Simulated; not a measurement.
**SiH₃Cl (singlet): HSE06, B2PLYP, RPA-PBE over vertical spin and charge gaps and displaced geometries, cc-pVDZ**

How well do these functionals follow the top wave-function level for SiH₃Cl (singlet) over vertical spin and charge gaps and displaced geometries?

Computed with an electronic-structure code, Gaussian basis. Level: cc-pVDZ, all electrons in the functionals, frozen cores in the correlation of double hybrids and RPA.

To be run: HSE06, B2PLYP, RPA-PBE, at charge 0, singlet; charge 0, triplet; charge 1, doublet; displaced geometry v1; displaced geometry v2 (not every functional at every point).

16 further runs of the same task are left out: 3 for a known fault of the program, 7 that didn't finish, 6 set aside as unsound or not needed.

## (1) The geometry

The geometry is a PBE0/def2-TZVP stationary point (not a proven minimum).

5 atoms, charge 0, spin multiplicity 1.

Atoms are counted from 1 here; the program's logs count them from 0.

Bond lengths: Si1–Cl2 2.054 Å, Si1–H3 1.481 Å, Si1–H4 1.481 Å, Si1–H5 1.481 Å. Angles: Cl2–Si1–H3 108.5°, Cl2–Si1–H4 108.5°, Cl2–Si1–H5 108.5°, H3–Si1–H4 110.4°, H3–Si1–H5 110.4°, H4–Si1–H5 110.4°.

No dispersion term is added. HSE06 is the plane-wave form.

The geometry shown and the zero of energy belong to the point charge 0, singlet. The yardstick, RCCSDT(Q), and other wave-function levels (R restricted, U unrestricted, valence and pair active spaces) come from earlier runs.

## (2) HSE06, charge 0, singlet

Input file in.yaml:

```yaml
crystal:
  periodic: [false, false, false]
  atoms:
    - {symbol: Si, position_ang: [-1.072479, -0.007685, 0.003080]}
    - {symbol: Cl, position_ang: [0.981221, 0.007031, -0.002818]}
    - {symbol: H, position_ang: [-1.553167, 1.392849, 0.006592]}
    - {symbol: H, position_ang: [-1.534582, -0.714857, 1.219196]}
    - {symbol: H, position_ang: [-1.541592, -0.711165, -1.212494]}
basis:
  gaussian: {orbitals: cc-pVDZ}
hamiltonian: {xc: {name: HSE06}}
```

The run is started by

```bash
dft run in.yaml --threads 1 --pin off --events-out ev --progress --plain --max-ram 2393MiB
```

Standard output:

```text
Functional definition: HSE06
  name "HSE06"
  cite "Heyd, Scuseria & Ernzerhof, J. Chem. Phys. 118, 8207 (2003) doi:10.1063/1.1564060"
  cite "Krukau, Vydrov, Izmaylov & Scuseria, J. Chem. Phys. 125, 224106 (2006) doi:10.1063/1.2404663"
  cite "Heyd & Scuseria, J. Chem. Phys. 120, 7274 (2004) doi:10.1063/1.1668634"
  cite "Ernzerhof & Perdew, J. Chem. Phys. 109, 3313 (1998) doi:10.1063/1.476928"
  cite "Perdew, Burke & Ernzerhof, Phys. Rev. Lett. 77, 3865 (1996) doi:10.1103/PhysRevLett.77.3865"
  parent pbe
  parameter a = 0.25
  parameter omega = 0.11/bohr
  # The whole range is PBE's own exchange, as in plane waves. The composition of these papers is wPBEh.
  exchange = pbe_x - a*pbe_x_sr(omega) + a*exact_x_sr(omega)
  correlation = pbe_c
505 factors; integrals over basis functions are off by at most 1.0e-3 eV
54 factors; integrals over basis functions are off by at most 1.5e-6 eV
mean field evaluation 1: about -20441.8701 eV, gradient 9.0e0 eV
mean field evaluation 2: about -20442.0704 eV, gradient 5.0e0 eV
mean field evaluation 4: about -20442.1317 eV, gradient 2.8e-1 eV
mean field evaluation 8: about -20442.2083 eV, gradient 1.7e-3 eV
mean field -20442.20829432 eV, -751.2372985900 hartree, gradient 7.1e-5 eV, S^2 0.000000; 0 other end points of the search recorded, 0 dependent functions left out
reference -20442.20832342 eV, -751.2372996593 hartree; 17, 17 occupied and 34, 34 virtual orbitals, 505 factors
Total energy: -20442.20832342 eV, -751.2372996593 hartree
```

It took 1.3 s on 1 thread of Arm Neoverse V1, shared host.

## (3) HSE06, displaced geometry v2

Input file in.yaml:

```yaml
crystal:
  periodic: [false, false, false]
  atoms:
    - {symbol: Si, position_ang: [-0.981610, -0.009089, -0.002244]}
    - {symbol: Cl, position_ang: [0.907216, 0.014001, 0.003452]}
    - {symbol: H, position_ang: [-1.550552, 1.367395, 0.004682]}
    - {symbol: H, position_ang: [-1.448857, -0.795580, 1.235500]}
    - {symbol: H, position_ang: [-1.558927, -0.811022, -1.299074]}
basis:
  gaussian: {orbitals: cc-pVDZ}
hamiltonian: {xc: {name: HSE06}}
```

The command is unchanged.

Standard output:

```text
Functional definition: HSE06
  name "HSE06"
  cite "Heyd, Scuseria & Ernzerhof, J. Chem. Phys. 118, 8207 (2003) doi:10.1063/1.1564060"
  cite "Krukau, Vydrov, Izmaylov & Scuseria, J. Chem. Phys. 125, 224106 (2006) doi:10.1063/1.2404663"
  cite "Heyd & Scuseria, J. Chem. Phys. 120, 7274 (2004) doi:10.1063/1.1668634"
  cite "Ernzerhof & Perdew, J. Chem. Phys. 109, 3313 (1998) doi:10.1063/1.476928"
  cite "Perdew, Burke & Ernzerhof, Phys. Rev. Lett. 77, 3865 (1996) doi:10.1103/PhysRevLett.77.3865"
  parent pbe
  parameter a = 0.25
  parameter omega = 0.11/bohr
  # The whole range is PBE's own exchange, as in plane waves. The composition of these papers is wPBEh.
  exchange = pbe_x - a*pbe_x_sr(omega) + a*exact_x_sr(omega)
  correlation = pbe_c
505 factors; integrals over basis functions are off by at most 9.7e-4 eV
54 factors; integrals over basis functions are off by at most 1.4e-6 eV
mean field evaluation 1: about -20441.2512 eV, gradient 9.0e0 eV
mean field evaluation 2: about -20441.4702 eV, gradient 4.6e0 eV
mean field evaluation 4: about -20441.5306 eV, gradient 1.8e-1 eV
mean field evaluation 8: about -20441.6166 eV, gradient 4.2e-3 eV
mean field -20441.61661716 eV, -751.2155548554 hartree, gradient 5.4e-5 eV, S^2 0.000000; 0 other end points of the search recorded, 0 dependent functions left out
reference -20441.61664678 eV, -751.2155559437 hartree; 17, 17 occupied and 34, 34 virtual orbitals, 505 factors
Total energy: -20441.61664678 eV, -751.2155559437 hartree
```

Run time: 1.3 s. Hardware: 1 thread of Arm Neoverse V1, shared host.

From charge 0, singlet: +57.1 kJ/mol.

## (4) B2PLYP, charge 0, singlet

Input file in.yaml:

```yaml
crystal:
  periodic: [false, false, false]
  atoms:
    - {symbol: Si, position_ang: [-1.072479, -0.007685, 0.003080]}
    - {symbol: Cl, position_ang: [0.981221, 0.007031, -0.002818]}
    - {symbol: H, position_ang: [-1.553167, 1.392849, 0.006592]}
    - {symbol: H, position_ang: [-1.534582, -0.714857, 1.219196]}
    - {symbol: H, position_ang: [-1.541592, -0.711165, -1.212494]}
basis:
  gaussian: {orbitals: cc-pVDZ}
hamiltonian: {xc: {name: B2PLYP}}
correlation: {electrons: outside_noble_gas}
```

The command is unchanged.

Standard output:

```text
Functional definition: B2PLYP
  name "B2PLYP"
  cite "Grimme, J. Chem. Phys. 124, 034108 (2006) doi:10.1063/1.2148954"
  cite "Becke, Phys. Rev. A 38, 3098 (1988) doi:10.1103/PhysRevA.38.3098"
  cite "Lee, Yang & Parr, Phys. Rev. B 37, 785 (1988) doi:10.1103/PhysRevB.37.785"
  parameter a = 0.53
  parameter c = 0.27
  exchange = (1 - a)*b88_x + a*exact_x
  correlation = (1 - c)*lyp_c + c*(mp2_os + mp2_ss)
505 factors; integrals over basis functions are off by at most 1.0e-3 eV
mean field evaluation 1: about -20439.9937 eV, gradient 8.6e0 eV
mean field evaluation 2: about -20440.1410 eV, gradient 8.8e0 eV
mean field evaluation 4: about -20440.3780 eV, gradient 8.1e-1 eV
mean field evaluation 8: about -20440.3810 eV, gradient 2.4e-3 eV
mean field -20440.38099148 eV, -751.1701464491 hartree, gradient 5.7e-6 eV, S^2 0.000000; 0 other end points of the search recorded, 0 dependent functions left out
10 core orbitals not correlated: weight in the atoms' cores, before any rotation towards them, 1.000 or more for the frozen orbitals, at most 0.000 for the correlated occupied ones
reference -20440.38112721 eV, -751.1701514371 hartree; 7, 7 occupied and 34, 34 virtual orbitals, 505 factors
second order -7.97613048 eV of doubles, -0.00000000 eV of singles
Total energy: -20442.53468244 eV, -751.2492931320 hartree
```

It took 1.6 s on 1 thread of Arm Neoverse V1, shared host.

## (5) B2PLYP, charge 0, triplet

Changes to in.yaml since step 4:

```diff
@@ -10,2 +10,3 @@
   gaussian: {orbitals: cc-pVDZ}
+magnetization: {spin_polarized: true, initial_magnetization: 2}
 hamiltonian: {xc: {name: B2PLYP}}
```

The command is unchanged.

Standard output:

```text
Functional definition: B2PLYP
  name "B2PLYP"
  cite "Grimme, J. Chem. Phys. 124, 034108 (2006) doi:10.1063/1.2148954"
  cite "Becke, Phys. Rev. A 38, 3098 (1988) doi:10.1103/PhysRevA.38.3098"
  cite "Lee, Yang & Parr, Phys. Rev. B 37, 785 (1988) doi:10.1103/PhysRevB.37.785"
  parameter a = 0.53
  parameter c = 0.27
  exchange = (1 - a)*b88_x + a*exact_x
  correlation = (1 - c)*lyp_c + c*(mp2_os + mp2_ss)
505 factors; integrals over basis functions are off by at most 1.0e-3 eV
mean field evaluation 1: about -20432.3556 eV, gradient 6.9e0 eV
mean field evaluation 2: about -20432.3568 eV, gradient 6.9e0 eV
mean field evaluation 4: about -20432.7739 eV, gradient 1.5e0 eV
mean field evaluation 8: about -20432.7934 eV, gradient 1.1e-1 eV
mean field evaluation 16: about -20432.7938 eV, gradient 7.4e-4 eV
mean field evaluation 32: about -20432.7939 eV, gradient 7.1e-2 eV
mean field evaluation 64: about -20432.7946 eV, gradient 7.4e-2 eV
mean field -20432.79471268 eV, -750.8913558452 hartree, gradient 3.7e-9 eV, S^2 2.009392; 8 other end points of the search recorded, 0 dependent functions left out
10 core orbitals not correlated: weight in the atoms' cores, before any rotation towards them, 1.000 or more for the frozen orbitals, at most 0.000 for the correlated occupied ones
reference -20432.79484792 eV, -750.8913608153 hartree; 8, 6 occupied and 33, 35 virtual orbitals, 505 factors
second order -8.38556992 eV of doubles, -0.00000000 eV of singles
Total energy: -20435.05895180 eV, -750.9745650982 hartree
```

Wall time 18 s (1 thread of Arm Neoverse V1, shared host).

From the report: ⟨S²⟩ of the determinant 2.009 (pure triplet: 2.00).

From charge 0, singlet: +721.3 kJ/mol.

## (6) B2PLYP, charge 1, doublet

Changes to in.yaml since step 5:

```diff
@@ -10,3 +10,4 @@
   gaussian: {orbitals: cc-pVDZ}
-magnetization: {spin_polarized: true, initial_magnetization: 2}
+total_charge: 1
+magnetization: {spin_polarized: true, initial_magnetization: 1}
 hamiltonian: {xc: {name: B2PLYP}}
```

Launched as before.

Standard output:

```text
Functional definition: B2PLYP
  name "B2PLYP"
  cite "Grimme, J. Chem. Phys. 124, 034108 (2006) doi:10.1063/1.2148954"
  cite "Becke, Phys. Rev. A 38, 3098 (1988) doi:10.1103/PhysRevA.38.3098"
  cite "Lee, Yang & Parr, Phys. Rev. B 37, 785 (1988) doi:10.1103/PhysRevB.37.785"
  parameter a = 0.53
  parameter c = 0.27
  exchange = (1 - a)*b88_x + a*exact_x
  correlation = (1 - c)*lyp_c + c*(mp2_os + mp2_ss)
505 factors; integrals over basis functions are off by at most 1.0e-3 eV
mean field evaluation 1: about -20427.1569 eV, gradient 1.5e1 eV
mean field evaluation 2: about -20427.1573 eV, gradient 1.5e1 eV
mean field evaluation 4: about -20428.9291 eV, gradient 1.8e0 eV
mean field evaluation 8: about -20429.0253 eV, gradient 1.7e-1 eV
mean field evaluation 16: about -20429.0263 eV, gradient 8.6e-5 eV
mean field evaluation 32: about -20429.0116 eV, gradient 1.2e0 eV
mean field -20429.02631568 eV, -750.7528698097 hartree, gradient 1.1e-10 eV, S^2 0.762551; 2 other end points of the search recorded, 0 dependent functions left out
10 core orbitals not correlated: weight in the atoms' cores, before any rotation towards them, 1.000 or more for the frozen orbitals, at most 0.000 for the correlated occupied ones
reference -20429.02644641 eV, -750.7528746141 hartree; 7, 6 occupied and 34, 35 virtual orbitals, 505 factors
second order -7.56803506 eV of doubles, -0.00000000 eV of singles
Total energy: -20431.06981588 eV, -750.8279670570 hartree
```

It took 22 s on 1 thread of Arm Neoverse V1, shared host.

From the report: ⟨S²⟩ of the determinant 0.763 (pure doublet: 0.75).

From charge 0, singlet: +1106.2 kJ/mol.

## (7) B2PLYP, displaced geometry v1

Input file in.yaml:

```yaml
crystal:
  periodic: [false, false, false]
  atoms:
    - {symbol: Si, position_ang: [-1.070422, 0.000609, 0.011340]}
    - {symbol: Cl, position_ang: [0.982445, -0.000817, -0.005711]}
    - {symbol: H, position_ang: [-1.503979, 1.444311, -0.038914]}
    - {symbol: H, position_ang: [-1.588170, -0.726209, 1.203492]}
    - {symbol: H, position_ang: [-1.637566, -0.706338, -1.279687]}
basis:
  gaussian: {orbitals: cc-pVDZ}
hamiltonian: {xc: {name: B2PLYP}}
correlation: {electrons: outside_noble_gas}
```

The command is unchanged.

Standard output:

```text
Functional definition: B2PLYP
  name "B2PLYP"
  cite "Grimme, J. Chem. Phys. 124, 034108 (2006) doi:10.1063/1.2148954"
  cite "Becke, Phys. Rev. A 38, 3098 (1988) doi:10.1103/PhysRevA.38.3098"
  cite "Lee, Yang & Parr, Phys. Rev. B 37, 785 (1988) doi:10.1103/PhysRevB.37.785"
  parameter a = 0.53
  parameter c = 0.27
  exchange = (1 - a)*b88_x + a*exact_x
  correlation = (1 - c)*lyp_c + c*(mp2_os + mp2_ss)
505 factors; integrals over basis functions are off by at most 1.0e-3 eV
mean field evaluation 1: about -20439.8972 eV, gradient 8.7e0 eV
mean field evaluation 2: about -20440.0388 eV, gradient 8.9e0 eV
mean field evaluation 4: about -20440.2841 eV, gradient 8.1e-1 eV
mean field evaluation 8: about -20440.2873 eV, gradient 2.7e-3 eV
mean field -20440.28730521 eV, -751.1667035421 hartree, gradient 4.8e-6 eV, S^2 0.000000; 0 other end points of the search recorded, 0 dependent functions left out
10 core orbitals not correlated: weight in the atoms' cores, before any rotation towards them, 1.000 or more for the frozen orbitals, at most 0.000 for the correlated occupied ones
reference -20440.28744214 eV, -751.1667085742 hartree; 7, 7 occupied and 34, 34 virtual orbitals, 505 factors
second order -8.00821746 eV of doubles, -0.00000000 eV of singles
Total energy: -20442.44966085 eV, -751.2461686463 hartree
```

Run time: 1.7 s. Hardware: 1 thread of Arm Neoverse V1, shared host.

From charge 0, singlet: +8.2 kJ/mol.

(Part 1 of 2 ends here.)
